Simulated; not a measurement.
According to LDA (plane waves, PAW), Co in the hcp (Mg type) structure (P6_3/mmc) relaxes to a = 2.428 Å, c = 3.918 Å. Co has 12 nearest neighbours from 2.41 Å (anticuboctahedral).

Electronic character: metallic (no gap). The magnetic state found is ferromagnetic. The net moment is 1.51 μB per atom.

Measured, for comparison: V (Å³/atom) 10.96 [static lattice; 0 K; as given in K. Lejaeghere, V. Van Speybroeck, G. Van Oost et al., Critical reviews in solid state and materials sciences (2013), arXiv:1204.2733] against 10.00. The calculation is for a static lattice.

The cell was relaxed with LDA under the symmetry of its start. The final state is ferromagnetic, chosen from 5 collinear starts compared on coarse meshes (ties went to the first, and starts can fall back to one state), not a proven ground state. Textbook magnetic order: ferromagnetic. Axis ratios of metals converge slowly with the k-mesh, so a and c are less sure than the volume.

Potentials: the earlier of the program's two PAW sets. The files were generated under PBE; for other functionals the program regenerates the frozen cores, and for LDA and PBEsol the local potential too.
